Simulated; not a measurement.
**AlCO (quartet): PBE, BLYP, r2SCAN, B97M-V, PBE0, B3LYP over vertical spin and charge gaps, def2-QZVPP**

Aim: run AlCO (quartet) with these functionals over vertical spin and charge gaps, and hold them against the top wave-function level at the same points.

Method: def2-QZVPP, all electrons in the functionals; program: unnamed code, Gaussian basis.

To be run: PBE, BLYP, r2SCAN, B97M-V, PBE0, B3LYP, at charge 0, quartet; charge 0, doublet; charge 0, sextet; charge 1, triplet; charge 1, quintet.

**1. The geometry**

The geometry is a PBE0/def2-TZVP stationary point (not a proven minimum).

3 atoms, charge 0, spin multiplicity 4.

Atoms are counted from 1 here; the program's logs count them from 0.

Bond lengths: Al1–O2 1.815 Å, O2–C3 1.176 Å. Angles: Al1–O2–C3 180.0°.

No dispersion term is added; B97M-V holds VV10 nonlocal correlation. B3LYP takes the VWN-RPA correlation.

The geometry shown and the zero of energy belong to the point charge 0, quartet. The yardstick, UCCSD(T), and other wave-function levels (R restricted, U unrestricted, valence and pair active spaces) come from earlier runs.

**2. PBE, charge 0, quartet**

The input, in.yaml:

```yaml
crystal:
  periodic: [false, false, false]
  atoms:
    - {symbol: Al, position_ang: [0.000000, 0.000000, 1.602200]}
    - {symbol: O, position_ang: [0.000000, 0.000000, -0.213200]}
    - {symbol: C, position_ang: [0.000000, 0.000000, -1.389000]}
basis:
  gaussian: {orbitals: "def2-QZVPP.json"}
magnetization: {spin_polarized: true, initial_magnetization: 3}
hamiltonian: {xc: {name: PBE}}
output: {orbitals: {seedname: orbitals}}
```

Launch:

```
$ dft run in.yaml --threads 1 --pin off --events-out ev --progress --plain --max-ram 2393MiB
```

Log, shortened:

```text
Functional definition: PBE
  name "PBE"
  cite "Perdew, Burke & Ernzerhof, Phys. Rev. Lett. 77, 3865 (1996) doi:10.1103/PhysRevLett.77.3865"
  parent pbe
[...]
691 factors; their error is unknown
[...]
mean field -9670.53286963 eV, -355.3855280362 hartree, gradient 3.5e-5 eV, S^2 3.755094; 5 other end points of the search recorded, 0 dependent functions left out
reference -9670.53291444 eV, -355.3855296830 hartree; 15, 12 occupied and 169, 172 virtual orbitals, 691 factors
Total energy: -9670.53291444 eV, -355.3855296830 hartree
```

It took 11 s on 1 thread of Intel Xeon at 2.60GHz, shared host; peak memory 0.35 GiB.

From the report: ⟨S²⟩ of the determinant 3.755 (pure quartet: 3.75).

**3. PBE, charge 0, doublet**

Changes to in.yaml since step 2:

```diff
@@ -8,3 +8,3 @@
   gaussian: {orbitals: "def2-QZVPP.json"}
-magnetization: {spin_polarized: true, initial_magnetization: 3}
+magnetization: {spin_polarized: true, initial_magnetization: 1}
 hamiltonian: {xc: {name: PBE}}
```

Same command.

Log, shortened:

```text
Functional definition: PBE
  name "PBE"
  cite "Perdew, Burke & Ernzerhof, Phys. Rev. Lett. 77, 3865 (1996) doi:10.1103/PhysRevLett.77.3865"
  parent pbe
[...]
691 factors; their error is unknown
[...]
mean field -9672.90228700 eV, -355.4726025185 hartree, gradient 6.0e-5 eV, S^2 0.756592; 1 other end points of the search recorded, 0 dependent functions left out
reference -9672.90232806 eV, -355.4726040276 hartree; 14, 13 occupied and 170, 171 virtual orbitals, 691 factors
Total energy: -9672.90232806 eV, -355.4726040276 hartree
```

Wall time 5.5 s (1 thread of Intel Xeon at 2.60GHz, shared host); peak memory 0.36 GiB.

From the report: ⟨S²⟩ of the determinant 0.757 (pure doublet: 0.75).

From charge 0, quartet: -228.6 kJ/mol.

**4. PBE, charge 0, sextet**

Changes to in.yaml since step 3:

```diff
@@ -8,3 +8,3 @@
   gaussian: {orbitals: "def2-QZVPP.json"}
-magnetization: {spin_polarized: true, initial_magnetization: 1}
+magnetization: {spin_polarized: true, initial_magnetization: 5}
 hamiltonian: {xc: {name: PBE}}
```

The command is unchanged.

Log, shortened:

```text
Functional definition: PBE
  name "PBE"
  cite "Perdew, Burke & Ernzerhof, Phys. Rev. Lett. 77, 3865 (1996) doi:10.1103/PhysRevLett.77.3865"
  parent pbe
[...]
691 factors; their error is unknown
[...]
mean field -9665.45998312 eV, -355.1991028957 hartree, gradient 6.9e-5 eV, S^2 8.759885; 4 other end points of the search recorded, 0 dependent functions left out
reference -9665.46002682 eV, -355.1991045014 hartree; 16, 11 occupied and 168, 173 virtual orbitals, 691 factors
Total energy: -9665.46002682 eV, -355.1991045014 hartree
```

Wall time 9 s (1 thread of Intel Xeon at 2.60GHz, shared host); peak memory 0.37 GiB.

From the report: ⟨S²⟩ of the determinant 8.760 (pure sextet: 8.75).

From charge 0, quartet: +489.5 kJ/mol.

**5. PBE, charge 1, triplet**

Changes to in.yaml since step 4:

```diff
@@ -8,3 +8,4 @@
   gaussian: {orbitals: "def2-QZVPP.json"}
-magnetization: {spin_polarized: true, initial_magnetization: 5}
+total_charge: 1
+magnetization: {spin_polarized: true, initial_magnetization: 2}
 hamiltonian: {xc: {name: PBE}}
```

Same command.

Log, shortened:

```text
Functional definition: PBE
  name "PBE"
  cite "Perdew, Burke & Ernzerhof, Phys. Rev. Lett. 77, 3865 (1996) doi:10.1103/PhysRevLett.77.3865"
  parent pbe
[...]
691 factors; their error is unknown
[...]
mean field -9663.68147679 eV, -355.1337439933 hartree, gradient 3.8e-5 eV, S^2 2.002505; 9 other end points of the search recorded, 0 dependent functions left out
reference -9663.68152445 eV, -355.1337457448 hartree; 14, 12 occupied and 170, 172 virtual orbitals, 691 factors
Total energy: -9663.68152445 eV, -355.1337457448 hartree
```

Wall time 22 s (1 thread of Intel Xeon at 2.60GHz, shared host); peak memory 0.39 GiB.

From the report: ⟨S²⟩ of the determinant 2.003 (pure triplet: 2.00).

From charge 0, quartet: +661.1 kJ/mol.

**6. PBE, charge 1, quintet**

Changes to in.yaml since step 5:

```diff
@@ -9,3 +9,3 @@
 total_charge: 1
-magnetization: {spin_polarized: true, initial_magnetization: 2}
+magnetization: {spin_polarized: true, initial_magnetization: 4}
 hamiltonian: {xc: {name: PBE}}
```

Same command.

Log, shortened:

```text
Functional definition: PBE
  name "PBE"
  cite "Perdew, Burke & Ernzerhof, Phys. Rev. Lett. 77, 3865 (1996) doi:10.1103/PhysRevLett.77.3865"
  parent pbe
[...]
691 factors; their error is unknown
[...]
mean field -9659.81548218 eV, -354.9916713118 hartree, gradient 1.9e-5 eV, S^2 6.016017; 2 other end points of the search recorded, 0 dependent functions left out
reference -9659.81553575 eV, -354.9916732807 hartree; 15, 11 occupied and 169, 173 virtual orbitals, 691 factors
Total energy: -9659.81553575 eV, -354.9916732807 hartree
```

Run time: 6 s. Hardware: 1 thread of Intel Xeon at 2.60GHz, shared host.

From the report: ⟨S²⟩ of the determinant 6.016 (pure quintet: 6.00).

From charge 0, quartet: +1034.1 kJ/mol.

**7. BLYP, charge 0, quartet**

Changes to in.yaml since step 6:

```diff
@@ -8,5 +8,3 @@
   gaussian: {orbitals: "def2-QZVPP.json"}
-total_charge: 1
-magnetization: {spin_polarized: true, initial_magnetization: 4}
-hamiltonian: {xc: {name: PBE}}
-output: {orbitals: {seedname: orbitals}}
+magnetization: {spin_polarized: true, initial_magnetization: 3}
+hamiltonian: {xc: {name: BLYP}}
```

Same command.

Log, shortened:

```text
Functional definition: BLYP
  name "BLYP"
  cite "Becke, Phys. Rev. A 38, 3098 (1988) doi:10.1103/PhysRevA.38.3098"
  cite "Lee, Yang & Parr, Phys. Rev. B 37, 785 (1988) doi:10.1103/PhysRevB.37.785"
[...]
691 factors; their error is unknown
[...]
mean field -9677.31564996 eV, -355.6347906160 hartree, gradient 4.3e-5 eV, S^2 3.754535; 4 other end points of the search recorded, 0 dependent functions left out
reference -9677.31592697 eV, -355.6348007957 hartree; 15, 12 occupied and 169, 172 virtual orbitals, 691 factors
Total energy: -9677.31592697 eV, -355.6348007957 hartree
```

Run time: 13 s. Hardware: 1 thread of Intel Xeon at 2.60GHz, shared host; peak memory 0.37 GiB.

From the report: ⟨S²⟩ of the determinant 3.755 (pure quartet: 3.75).

**8. BLYP, charge 0, doublet**

Changes to in.yaml since step 7:

```diff
@@ -8,3 +8,3 @@
   gaussian: {orbitals: "def2-QZVPP.json"}
-magnetization: {spin_polarized: true, initial_magnetization: 3}
+magnetization: {spin_polarized: true, initial_magnetization: 1}
 hamiltonian: {xc: {name: BLYP}}
```

Same command.

Log, shortened:

```text
Functional definition: BLYP
  name "BLYP"
  cite "Becke, Phys. Rev. A 38, 3098 (1988) doi:10.1103/PhysRevA.38.3098"
  cite "Lee, Yang & Parr, Phys. Rev. B 37, 785 (1988) doi:10.1103/PhysRevB.37.785"
[...]
691 factors; their error is unknown
[...]
mean field -9679.98192034 eV, -355.7327742451 hartree, gradient 2.7e-5 eV, S^2 0.754713; 3 other end points of the search recorded, 0 dependent functions left out
reference -9679.98219794 eV, -355.7327844466 hartree; 14, 13 occupied and 170, 171 virtual orbitals, 691 factors
Total energy: -9679.98219794 eV, -355.7327844466 hartree
```

Wall time 10 s (1 thread of Intel Xeon at 2.60GHz, shared host); peak memory 0.36 GiB.

From the report: ⟨S²⟩ of the determinant 0.755 (pure doublet: 0.75).

From charge 0, quartet: -257.3 kJ/mol.

**9. BLYP, charge 0, sextet**

Changes to in.yaml since step 8:

```diff
@@ -8,3 +8,3 @@
   gaussian: {orbitals: "def2-QZVPP.json"}
-magnetization: {spin_polarized: true, initial_magnetization: 1}
+magnetization: {spin_polarized: true, initial_magnetization: 5}
 hamiltonian: {xc: {name: BLYP}}
```

Launched as before.

Log, shortened:

```text
Functional definition: BLYP
  name "BLYP"
  cite "Becke, Phys. Rev. A 38, 3098 (1988) doi:10.1103/PhysRevA.38.3098"
  cite "Lee, Yang & Parr, Phys. Rev. B 37, 785 (1988) doi:10.1103/PhysRevB.37.785"
[...]
691 factors; their error is unknown
[...]
mean field -9671.99322768 eV, -355.4391952047 hartree, gradient 6.6e-5 eV, S^2 8.757214; 5 other end points of the search recorded, 0 dependent functions left out
reference -9671.99350082 eV, -355.4392052426 hartree; 16, 11 occupied and 168, 173 virtual orbitals, 691 factors
Total energy: -9671.99350082 eV, -355.4392052426 hartree
```

It took 13 s on 1 thread of Intel Xeon at 2.60GHz, shared host; peak memory 0.38 GiB.

From the report: ⟨S²⟩ of the determinant 8.757 (pure sextet: 8.75).

From charge 0, quartet: +513.5 kJ/mol.

**10. BLYP, charge 1, triplet**

Changes to in.yaml since step 9:

```diff
@@ -8,3 +8,4 @@
   gaussian: {orbitals: "def2-QZVPP.json"}
-magnetization: {spin_polarized: true, initial_magnetization: 5}
+total_charge: 1
+magnetization: {spin_polarized: true, initial_magnetization: 2}
 hamiltonian: {xc: {name: BLYP}}
```

Same command.

Log, shortened:

```text
Functional definition: BLYP
  name "BLYP"
  cite "Becke, Phys. Rev. A 38, 3098 (1988) doi:10.1103/PhysRevA.38.3098"
  cite "Lee, Yang & Parr, Phys. Rev. B 37, 785 (1988) doi:10.1103/PhysRevB.37.785"
[...]
691 factors; their error is unknown
[...]
mean field -9670.73549624 eV, -355.3929744268 hartree, gradient 2.5e-5 eV, S^2 2.002385; 7 other end points of the search recorded, 0 dependent functions left out
reference -9670.73579447 eV, -355.3929853865 hartree; 14, 12 occupied and 170, 172 virtual orbitals, 691 factors
Total energy: -9670.73579447 eV, -355.3929853865 hartree
```

It took 17 s on 1 thread of Intel Xeon at 2.60GHz, shared host; peak memory 0.38 GiB.

From the report: ⟨S²⟩ of the determinant 2.002 (pure triplet: 2.00).

From charge 0, quartet: +634.9 kJ/mol.

**11. BLYP, charge 1, quintet**

Changes to in.yaml since step 10:

```diff
@@ -9,3 +9,3 @@
 total_charge: 1
-magnetization: {spin_polarized: true, initial_magnetization: 2}
+magnetization: {spin_polarized: true, initial_magnetization: 4}
 hamiltonian: {xc: {name: BLYP}}
```

The command is unchanged.

Log, shortened:

```text
Functional definition: BLYP
  name "BLYP"
  cite "Becke, Phys. Rev. A 38, 3098 (1988) doi:10.1103/PhysRevA.38.3098"
  cite "Lee, Yang & Parr, Phys. Rev. B 37, 785 (1988) doi:10.1103/PhysRevB.37.785"
[...]
691 factors; their error is unknown
[...]
mean field -9666.58686612 eV, -355.2405150821 hartree, gradient 5.0e-6 eV, S^2 6.010969; 1 other end points of the search recorded, 0 dependent functions left out
reference -9666.58717895 eV, -355.2405265782 hartree; 15, 11 occupied and 169, 173 virtual orbitals, 691 factors
Total energy: -9666.58717895 eV, -355.2405265782 hartree
```

Run time: 6.5 s. Hardware: 1 thread of Intel Xeon at 2.60GHz, shared host; peak memory 0.33 GiB.

From the report: ⟨S²⟩ of the determinant 6.011 (pure quintet: 6.00).

From charge 0, quartet: +1035.2 kJ/mol.

**12. r2SCAN, charge 0, quartet**

Changes to in.yaml since step 11:

```diff
@@ -8,4 +8,3 @@
   gaussian: {orbitals: "def2-QZVPP.json"}
-total_charge: 1
-magnetization: {spin_polarized: true, initial_magnetization: 4}
-hamiltonian: {xc: {name: BLYP}}
+magnetization: {spin_polarized: true, initial_magnetization: 3}
+hamiltonian: {xc: {name: r2SCAN}}
```

The command is unchanged.

Log, shortened:

```text
Functional definition: r2SCAN
  name "r2SCAN"
  cite "Furness, Kaplan, Ning, Perdew & Sun, J. Phys. Chem. Lett. 11, 8208 (2020) doi:10.1021/acs.jpclett.0c02405"
  cite "Furness, Kaplan, Ning, Perdew & Sun, J. Phys. Chem. Lett. 11, 9248 (2020) doi:10.1021/acs.jpclett.0c03077"
  parent r2scan
[...]
691 factors; their error is unknown
[...]
mean field -9675.36533443 eV, -355.5631178420 hartree, gradient 4.6e-5 eV, S^2 3.761224; 4 other end points of the search recorded, 0 dependent functions left out
reference -9675.36535598 eV, -355.5631186341 hartree; 15, 12 occupied and 169, 172 virtual orbitals, 691 factors
Total energy: -9675.36535598 eV, -355.5631186341 hartree
```

Run time: 17 s. Hardware: 1 thread of Intel Xeon at 2.60GHz, shared host; peak memory 0.38 GiB.

From the report: ⟨S²⟩ of the determinant 3.761 (pure quartet: 3.75).

**13. r2SCAN, charge 0, doublet**

Changes to in.yaml since step 12:

```diff
@@ -8,3 +8,3 @@
   gaussian: {orbitals: "def2-QZVPP.json"}
-magnetization: {spin_polarized: true, initial_magnetization: 3}
+magnetization: {spin_polarized: true, initial_magnetization: 1}
 hamiltonian: {xc: {name: r2SCAN}}
```

The command is unchanged.

Log, shortened:

```text
Functional definition: r2SCAN
  name "r2SCAN"
  cite "Furness, Kaplan, Ning, Perdew & Sun, J. Phys. Chem. Lett. 11, 8208 (2020) doi:10.1021/acs.jpclett.0c02405"
  cite "Furness, Kaplan, Ning, Perdew & Sun, J. Phys. Chem. Lett. 11, 9248 (2020) doi:10.1021/acs.jpclett.0c03077"
  parent r2scan
[...]
691 factors; their error is unknown
[...]
mean field -9677.45850064 eV, -355.6400402817 hartree, gradient 6.5e-5 eV, S^2 0.764532; 2 other end points of the search recorded, 0 dependent functions left out
reference -9677.45852042 eV, -355.6400410085 hartree; 14, 13 occupied and 170, 171 virtual orbitals, 691 factors
Total energy: -9677.45852042 eV, -355.6400410085 hartree
```

Run time: 11 s. Hardware: 1 thread of Intel Xeon at 2.60GHz, shared host; peak memory 0.38 GiB.

From the report: ⟨S²⟩ of the determinant 0.765 (pure doublet: 0.75).

From charge 0, quartet: -202.0 kJ/mol.

**14. r2SCAN, charge 0, sextet**

Changes to in.yaml since step 13:

```diff
@@ -8,3 +8,3 @@
   gaussian: {orbitals: "def2-QZVPP.json"}
-magnetization: {spin_polarized: true, initial_magnetization: 1}
+magnetization: {spin_polarized: true, initial_magnetization: 5}
 hamiltonian: {xc: {name: r2SCAN}}
```

Same command.

Log, shortened:

```text
Functional definition: r2SCAN
  name "r2SCAN"
  cite "Furness, Kaplan, Ning, Perdew & Sun, J. Phys. Chem. Lett. 11, 8208 (2020) doi:10.1021/acs.jpclett.0c02405"
  cite "Furness, Kaplan, Ning, Perdew & Sun, J. Phys. Chem. Lett. 11, 9248 (2020) doi:10.1021/acs.jpclett.0c03077"
  parent r2scan
[...]
691 factors; their error is unknown
[...]
mean field -9670.65521062 eV, -355.3900239847 hartree, gradient 1.9e-5 eV, S^2 8.768237; 1 other end points of the search recorded, 0 dependent functions left out
reference -9670.65523112 eV, -355.3900247383 hartree; 16, 11 occupied and 168, 173 virtual orbitals, 691 factors
Total energy: -9670.65523112 eV, -355.3900247383 hartree
```

Wall time 9 s (1 thread of Intel Xeon at 2.60GHz, shared host); peak memory 0.41 GiB.

From the report: ⟨S²⟩ of the determinant 8.768 (pure sextet: 8.75).

From charge 0, quartet: +454.5 kJ/mol.

**15. r2SCAN, charge 1, triplet**

Changes to in.yaml since step 14:

```diff
@@ -8,3 +8,4 @@
   gaussian: {orbitals: "def2-QZVPP.json"}
-magnetization: {spin_polarized: true, initial_magnetization: 5}
+total_charge: 1
+magnetization: {spin_polarized: true, initial_magnetization: 2}
 hamiltonian: {xc: {name: r2SCAN}}
```

Same command.

Log, shortened:

```text
Functional definition: r2SCAN
  name "r2SCAN"
  cite "Furness, Kaplan, Ning, Perdew & Sun, J. Phys. Chem. Lett. 11, 8208 (2020) doi:10.1021/acs.jpclett.0c02405"
  cite "Furness, Kaplan, Ning, Perdew & Sun, J. Phys. Chem. Lett. 11, 9248 (2020) doi:10.1021/acs.jpclett.0c03077"
  parent r2scan
[...]
691 factors; their error is unknown
[...]
mean field -9668.49074407 eV, -355.3104813062 hartree, gradient 6.1e-5 eV, S^2 2.005776; 6 other end points of the search recorded, 0 dependent functions left out
reference -9668.49076028 eV, -355.3104819018 hartree; 14, 12 occupied and 170, 172 virtual orbitals, 691 factors
Total energy: -9668.49076028 eV, -355.3104819018 hartree
```

Run time: 16 s. Hardware: 1 thread of Intel Xeon at 2.60GHz, shared host; peak memory 0.38 GiB.

From the report: ⟨S²⟩ of the determinant 2.006 (pure triplet: 2.00).

From charge 0, quartet: +663.3 kJ/mol.

**16. r2SCAN, charge 1, quintet**

Changes to in.yaml since step 15:

```diff
@@ -9,3 +9,3 @@
 total_charge: 1
-magnetization: {spin_polarized: true, initial_magnetization: 2}
+magnetization: {spin_polarized: true, initial_magnetization: 4}
 hamiltonian: {xc: {name: r2SCAN}}
```

Launched as before.

Log, shortened:

```text
Functional definition: r2SCAN
  name "r2SCAN"
  cite "Furness, Kaplan, Ning, Perdew & Sun, J. Phys. Chem. Lett. 11, 8208 (2020) doi:10.1021/acs.jpclett.0c02405"
  cite "Furness, Kaplan, Ning, Perdew & Sun, J. Phys. Chem. Lett. 11, 9248 (2020) doi:10.1021/acs.jpclett.0c03077"
  parent r2scan
[...]
691 factors; their error is unknown
[...]
mean field -9664.92373321 eV, -355.1793960749 hartree, gradient 3.2e-5 eV, S^2 6.029941; 2 other end points of the search recorded, 0 dependent functions left out
reference -9664.92375107 eV, -355.1793967313 hartree; 15, 11 occupied and 169, 173 virtual orbitals, 691 factors
Total energy: -9664.92375107 eV, -355.1793967313 hartree
```

It took 13 s on 1 thread of Intel Xeon at 2.60GHz, shared host; peak memory 0.35 GiB.

From the report: ⟨S²⟩ of the determinant 6.030 (pure quintet: 6.00).

From charge 0, quartet: +1007.5 kJ/mol.

**17. B97M-V, charge 0, quartet**

Changes to in.yaml since step 16:

```diff
@@ -8,4 +8,3 @@
   gaussian: {orbitals: "def2-QZVPP.json"}
-total_charge: 1
-magnetization: {spin_polarized: true, initial_magnetization: 4}
-hamiltonian: {xc: {name: r2SCAN}}
+magnetization: {spin_polarized: true, initial_magnetization: 3}
+hamiltonian: {xc: {name: B97M-V}}
```

Same command.

Log, shortened:

```text
Functional definition: B97M-V
  name "B97M-V"
  cite "Mardirossian & Head-Gordon, J. Chem. Phys. 142, 074111 (2015) doi:10.1063/1.4907719"
  cite "Becke, J. Chem. Phys. 107, 8554 (1997) doi:10.1063/1.475007"
  cite "Vydrov & Van Voorhis, J. Chem. Phys. 133, 244103 (2010) doi:10.1063/1.3521275"
  # Of w^i u^j: cxij and so on, Table III.
[...]
  gx(w, u) = cx00 + cx01*u + cx02*u^2 + (cx10 + cx11*u)*w
[...]
  gos(w, u) = cos00 + cos01*u + cos03*u^3 + cos10*w + cos32*w^3*u^2
[...]
      + integral(e_c_pw_mod_opposite_spin*gos(b97_w_opposite, b97_u_opposite)) + vv10(b, c)
691 factors; their error is unknown
[...]
mean field -9675.06662974 eV, -355.5521406472 hartree, gradient 1.7e-5 eV, S^2 3.758345; 5 other end points of the search recorded, 0 dependent functions left out
reference -9675.06669240 eV, -355.5521429498 hartree; 15, 12 occupied and 169, 172 virtual orbitals, 691 factors
Total energy: -9675.06669240 eV, -355.5521429498 hartree
```

Wall time 32 s (1 thread of Intel Xeon at 2.60GHz, shared host); peak memory 0.47 GiB.

From the report: ⟨S²⟩ of the determinant 3.758 (pure quartet: 3.75).

**18. B97M-V, charge 0, doublet**

Changes to in.yaml since step 17:

```diff
@@ -8,3 +8,3 @@
   gaussian: {orbitals: "def2-QZVPP.json"}
-magnetization: {spin_polarized: true, initial_magnetization: 3}
+magnetization: {spin_polarized: true, initial_magnetization: 1}
 hamiltonian: {xc: {name: B97M-V}}
```

The command is unchanged.

Log, shortened:

```text
Functional definition: B97M-V
  name "B97M-V"
  cite "Mardirossian & Head-Gordon, J. Chem. Phys. 142, 074111 (2015) doi:10.1063/1.4907719"
  cite "Becke, J. Chem. Phys. 107, 8554 (1997) doi:10.1063/1.475007"
  cite "Vydrov & Van Voorhis, J. Chem. Phys. 133, 244103 (2010) doi:10.1063/1.3521275"
  # Of w^i u^j: cxij and so on, Table III.
[...]
  gx(w, u) = cx00 + cx01*u + cx02*u^2 + (cx10 + cx11*u)*w
[...]
  gos(w, u) = cos00 + cos01*u + cos03*u^3 + cos10*w + cos32*w^3*u^2
[...]
      + integral(e_c_pw_mod_opposite_spin*gos(b97_w_opposite, b97_u_opposite)) + vv10(b, c)
691 factors; their error is unknown
[...]
mean field -9677.73426118 eV, -355.6501742944 hartree, gradient 2.0e-5 eV, S^2 0.757958; 1 other end points of the search recorded, 0 dependent functions left out
reference -9677.73432123 eV, -355.6501765012 hartree; 14, 13 occupied and 170, 171 virtual orbitals, 691 factors
Total energy: -9677.73432123 eV, -355.6501765012 hartree
```

It took 16 s on 1 thread of Intel Xeon at 2.60GHz, shared host; peak memory 0.47 GiB.

From the report: ⟨S²⟩ of the determinant 0.758 (pure doublet: 0.75).

From charge 0, quartet: -257.4 kJ/mol.

**19. B97M-V, charge 0, sextet**

Changes to in.yaml since step 18:

```diff
@@ -8,3 +8,3 @@
   gaussian: {orbitals: "def2-QZVPP.json"}
-magnetization: {spin_polarized: true, initial_magnetization: 1}
+magnetization: {spin_polarized: true, initial_magnetization: 5}
 hamiltonian: {xc: {name: B97M-V}}
```

Launched as before.

Log, shortened:

```text
Functional definition: B97M-V
  name "B97M-V"
  cite "Mardirossian & Head-Gordon, J. Chem. Phys. 142, 074111 (2015) doi:10.1063/1.4907719"
  cite "Becke, J. Chem. Phys. 107, 8554 (1997) doi:10.1063/1.475007"
  cite "Vydrov & Van Voorhis, J. Chem. Phys. 133, 244103 (2010) doi:10.1063/1.3521275"
  # Of w^i u^j: cxij and so on, Table III.
[...]
  gx(w, u) = cx00 + cx01*u + cx02*u^2 + (cx10 + cx11*u)*w
[...]
  gos(w, u) = cos00 + cos01*u + cos03*u^3 + cos10*w + cos32*w^3*u^2
[...]
      + integral(e_c_pw_mod_opposite_spin*gos(b97_w_opposite, b97_u_opposite)) + vv10(b, c)
691 factors; their error is unknown
[...]
mean field -9669.84973030 eV, -355.3604231289 hartree, gradient 5.1e-5 eV, S^2 8.763185; 5 other end points of the search recorded, 0 dependent functions left out
reference -9669.84979042 eV, -355.3604253383 hartree; 16, 11 occupied and 168, 173 virtual orbitals, 691 factors
Total energy: -9669.84979042 eV, -355.3604253383 hartree
```

It took 34 s on 1 thread of Intel Xeon at 2.60GHz, shared host; peak memory 0.5 GiB.

From the report: ⟨S²⟩ of the determinant 8.763 (pure sextet: 8.75).

From charge 0, quartet: +503.4 kJ/mol.

(Part 1 of 2 ends here.)
